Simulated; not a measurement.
# NH3 (triplet): wave-function methods side by side at distance H1–H2 along a hydrogen transfer = 0.895 Å, 6-31G, part 2 of 2

Gaussian basis; 6-31G, core rule «outside noble gas», up to 1 orbitals frozen. The steps go on from the part before.

## Step 14: CASSCF and MRCISD+Q, 8 electrons in 7 orbitals

File in.yaml:

```yaml
crystal:
  periodic: [false, false, false]
  atoms:
    - {symbol: H, position_ang: [-2.106345, 0.059434, 0.000000]}
    - {symbol: H, position_ang: [-1.211345, 0.059434, 0.000000]}
    - {symbol: N, position_ang: [0.204655, 0.059434, 0.000000]}
    - {symbol: H, position_ang: [0.473736, -0.944792, 0.000000]}
basis:
  gaussian: {orbitals: 6-31G}
magnetization: {spin_polarized: false, initial_magnetization: 2}
correlation: {method: fic_mrcisd_q, electrons: outside_noble_gas, active_space: {window: {electrons: 8, orbitals: 7}, shells: [{species: H, l: s, shell: 1}, {species: "N", l: s, shell: 2}, {species: "N", l: p, shell: 2}]}}
```

Command:

```console
> dft run in.yaml --threads 1 --pin off --events-out ev --progress --plain --max-ram 2393MiB
```

Output, shortened:

```text
Functional definition: HF
  name "HF"
  cite "Fock, Z. Phys. 61, 126 (1930) doi:10.1007/BF01340294"
  parent pbe
[...]
336 factors; integrals over basis functions are off by at most 5.4e-8 eV
[...]
mean field -1524.30591814 eV, -56.0172092800 hartree, gradient 9.8e-6 eV, S^2 2.000000; 0 other end points of the search recorded, 0 dependent functions left out
reference -1524.30591814 eV, -56.0172092800 hartree; 6, 4 occupied and 9, 11 virtual orbitals, 336 factors
state -1525.86720419 eV, -56.0745854840 hartree
contracted CI cycle   1: correlation 0.00000000 eV, 0.0000000000 hartree, residual 1.02e1 eV
contracted CI cycle   2: correlation -1.38370909 eV, -0.0508503712 hartree, residual 2.17e0 eV
contracted CI cycle   3: correlation -1.44869236 eV, -0.0532384623 hartree, residual 4.36e-1 eV
contracted CI cycle   4: correlation -1.45152640 eV, -0.0533426113 hartree, residual 1.04e-1 eV
contracted CI cycle   5: correlation -1.45167540 eV, -0.0533480868 hartree, residual 2.24e-2 eV
contracted CI cycle   6: correlation -1.45168299 eV, -0.0533483659 hartree, residual 4.69e-3 eV
contracted CI cycle   7: correlation -1.45168330 eV, -0.0533483772 hartree, residual 9.61e-4 eV
state -1525.86720419 eV, -56.0745854840 hartree; corrected -1527.35118463 eV, -56.1291207593 hartree
Total energy: -1527.35118463 eV, -56.1291207593 hartree
Checks for a lower state left out: starts, orbital_swaps
```

Run time: 2.2 s. Hardware: 1 thread of Intel Xeon Platinum 8259CL at 2.50GHz, shared host.

From the report: 600 determinants; active occupations 2.00, 1.97, 1.96, 1.00, 1.00, 0.04, 0.03.

## Step 15: CASSCF and NEVPT2, 8 electrons in 7 orbitals

File in.yaml:

```yaml
crystal:
  periodic: [false, false, false]
  atoms:
    - {symbol: H, position_ang: [-2.106345, 0.059434, 0.000000]}
    - {symbol: H, position_ang: [-1.211345, 0.059434, 0.000000]}
    - {symbol: N, position_ang: [0.204655, 0.059434, 0.000000]}
    - {symbol: H, position_ang: [0.473736, -0.944792, 0.000000]}
basis:
  gaussian: {orbitals: 6-31G}
magnetization: {spin_polarized: false, initial_magnetization: 2}
correlation: {method: sc_nevpt2, electrons: outside_noble_gas, active_space: {window: {electrons: 8, orbitals: 7}, shells: [{species: H, l: s, shell: 1}, {species: "N", l: s, shell: 2}, {species: "N", l: p, shell: 2}]}}
```

Same command.

Output:

```text
Functional definition: HF
  name "HF"
  cite "Fock, Z. Phys. 61, 126 (1930) doi:10.1007/BF01340294"
  parent pbe
  exchange = exact_x
  correlation = 0
336 factors; integrals over basis functions are off by at most 5.4e-8 eV
mean field evaluation 1: about -1523.4965 eV, gradient 1.0e1 eV
mean field evaluation 2: about -1523.4959 eV, gradient 1.0e1 eV
mean field evaluation 4: about -1524.2359 eV, gradient 1.9e0 eV
mean field evaluation 8: about -1524.3059 eV, gradient 4.1e-3 eV
mean field -1524.30591814 eV, -56.0172092800 hartree, gradient 9.8e-6 eV, S^2 2.000000; 0 other end points of the search recorded, 0 dependent functions left out
reference -1524.30591814 eV, -56.0172092800 hartree; 6, 4 occupied and 9, 11 virtual orbitals, 336 factors
state -1525.86720419 eV, -56.0745854840 hartree
state -1525.86720419 eV, -56.0745854840 hartree; corrected -1527.02639873 eV, -56.1171850976 hartree
Total energy: -1527.02639873 eV, -56.1171850976 hartree
Checks for a lower state left out: starts, orbital_swaps
```

Run time: 1.1 s. Hardware: 1 thread of Intel Xeon Platinum 8259CL at 2.50GHz, shared host.

From the report: 600 determinants; active occupations 2.00, 1.97, 1.96, 1.00, 1.00, 0.04, 0.03.

## Step 16: Full CI

Edit in.yaml of step 15 so:

```diff
@@ -10,2 +10,2 @@
 magnetization: {spin_polarized: false, initial_magnetization: 2}
-correlation: {method: sc_nevpt2, electrons: outside_noble_gas, active_space: {window: {electrons: 8, orbitals: 7}, shells: [{species: H, l: s, shell: 1}, {species: "N", l: s, shell: 2}, {species: "N", l: p, shell: 2}]}}
+correlation: {method: fci, electrons: outside_noble_gas}
```

Launched as before.

Output:

```text
Functional definition: HF
  name "HF"
  cite "Fock, Z. Phys. 61, 126 (1930) doi:10.1007/BF01340294"
  parent pbe
  exchange = exact_x
  correlation = 0
336 factors; integrals over basis functions are off by at most 5.4e-8 eV
mean field evaluation 1: about -1523.4965 eV, gradient 1.0e1 eV
mean field evaluation 2: about -1523.4959 eV, gradient 1.0e1 eV
mean field evaluation 4: about -1524.2359 eV, gradient 1.9e0 eV
mean field evaluation 8: about -1524.3059 eV, gradient 4.1e-3 eV
mean field -1524.30591814 eV, -56.0172092800 hartree, gradient 9.8e-6 eV, S^2 2.000000; 0 other end points of the search recorded, 0 dependent functions left out
mean field evaluation 16: about -1524.5231 eV, gradient 1.5e0 eV
1 core orbitals not correlated: weight in the atoms' cores, before any rotation towards them, 1.000 or more for the frozen orbitals, at most 0.000 for the correlated occupied ones
reference -1524.30591814 eV, -56.0172092800 hartree; 5, 3 occupied and 9, 11 virtual orbitals, 336 factors
state -1527.36650434 eV, -56.1296837482 hartree
Total energy: -1527.36650434 eV, -56.1296837482 hartree
```

It took 2.1 s on 1 thread of Intel Xeon Platinum 8259CL at 2.50GHz, shared host.

From the report: 493,680 determinants, symmetry A''.

## Step 17: How many determinants matter

Natural occupations of the FCI state about the gap (report; correlated orbitals 1 to 10): 1.982, 1.964, 1.957, 0.998, 0.994, 0.039, 0.032, 0.012, 0.007, 0.005. The count of effectively unpaired electrons, Σ n²(2 − n)², is 2.02; a single determinant of this spin has 2.

## Step 18: All levels against the top one

The yardstick is full CI for this spin, exact in this basis with these frozen cores. Rows without a time come out of other runs: HF, MP2 and CCSD of CCSD(T), CCSDT of CCSDT(Q), CASSCF and MRCISD of the multireference runs.

Differences are taken before rounding.

| method | energy from the lowest RHF (kcal/mol) | from FCI (kcal/mol) | time |
| --- | --- | --- | --- |
| RHF | 0.00 | +70.58 |  |
| UHF | -5.80 | +64.77 |  |
| RMP2 | -54.36 | +16.22 |  |
| UMP2 | -55.90 | +14.68 |  |
| CISD | -66.82 | +3.76 | 0.66 s |
| RCCSD | -69.59 | +0.99 |  |
| UCCSD | -69.65 | +0.92 |  |
| RCCSD(T) | -70.31 | +0.27 | 0.46 s |
| UCCSD(T) | -70.33 | +0.25 | 0.45 s |
| BCCD(T) | -70.30 | +0.28 | 0.6 s |
| RCCSDT | -70.48 | +0.10 |  |
| UCCSDT | -70.50 | +0.08 |  |
| CISDTQ | -70.51 | +0.06 | 1.3 s |
| RCCSDT(Q) | -70.57 | +0.01 | 2.7 s |
| UCCSDT(Q) | -70.59 | -0.01 | 2.2 s |
| RCCSDTQ | -70.58 | 0.00 | 21 s |
| UCCSDTQ | -70.60 | -0.02 | 24 s |
| CASSCF pair | -15.89 | +54.69 |  |
| NEVPT2 pair | -59.72 | +10.86 | 0.24 s |
| CASSCF valence | -36.00 | +34.57 |  |
| NEVPT2 valence | -62.74 | +7.84 | 1.1 s |
| MRCISD valence | -69.48 | +1.10 |  |
| MRCISD+Q valence | -70.23 | +0.35 | 2.2 s |
| FCI | -70.58 | 0 | 2.1 s |

Among the levels timed on like hardware and quicker than the yardstick, those that no quicker one beats, quickest first: NEVPT2 pair (0.24 s, +10.86 kcal/mol); UCCSD(T) (0.45 s, +0.25 kcal/mol); CISDTQ (1.3 s, +0.06 kcal/mol).

Not comparable, so not listed: CASSCF and MRCISD+Q, 4 electrons in 4 orbitals (they don't share determinant, frozen orbitals or solution with the rows shown, or repeat one).

## Step 19: What came out

This closing draws on all 2 parts.

```
                         quantity                                                                                                                        value
         FCI below the RHF energy                                                                                                                   -3.0606 eV
                    RMP2 from FCI                                                                                                              +16.22 kcal/mol
                    UMP2 from FCI                                                                                                              +14.68 kcal/mol
                   RCCSD from FCI                                                                                                               +0.99 kcal/mol
                RCCSD(T) from FCI                                                                                                               +0.27 kcal/mol
                UCCSD(T) from FCI                                                                                                               +0.25 kcal/mol
               RCCSDT(Q) from FCI                                                                                                               +0.01 kcal/mol
               UCCSDT(Q) from FCI                                                                                                               -0.01 kcal/mol
             NEVPT2 pair from FCI                                                                                                              +10.86 kcal/mol
          NEVPT2 valence from FCI                                                                                                               +7.84 kcal/mol
        MRCISD+Q valence from FCI                                                                                                               +0.35 kcal/mol
levels within 1 kcal/mol (43 meV)  RCCSD, UCCSD, RCCSD(T), UCCSD(T), BCCD(T), RCCSDT, UCCSDT, CISDTQ, RCCSDT(Q), UCCSDT(Q), RCCSDTQ, UCCSDTQ, MRCISD+Q valence
                    T1 diagnostic                                                                                                                        0.037
   effectively unpaired electrons                                                                                                                         2.02
```

**Reading.** RCCSD(T) lands +0.27 kcal/mol from the yardstick (0.4 % of the correlation energy). One determinant dominates. Of the multireference levels listed MRCISD+Q valence comes nearest in total energy (+0.35 kcal/mol), which doesn't show that its space is the better one. These misses are within one basis, not against nature; the frozen cores of restricted and unrestricted runs differ, which can shift their rows.

CISDTQ reaches 0.06 kcal/mol from the reference in 1.3 s, where FCI took 2.1 s; the quickest level in the cost chart, NEVPT2 pair, takes 0.24 s and misses by 10.86 kcal/mol.
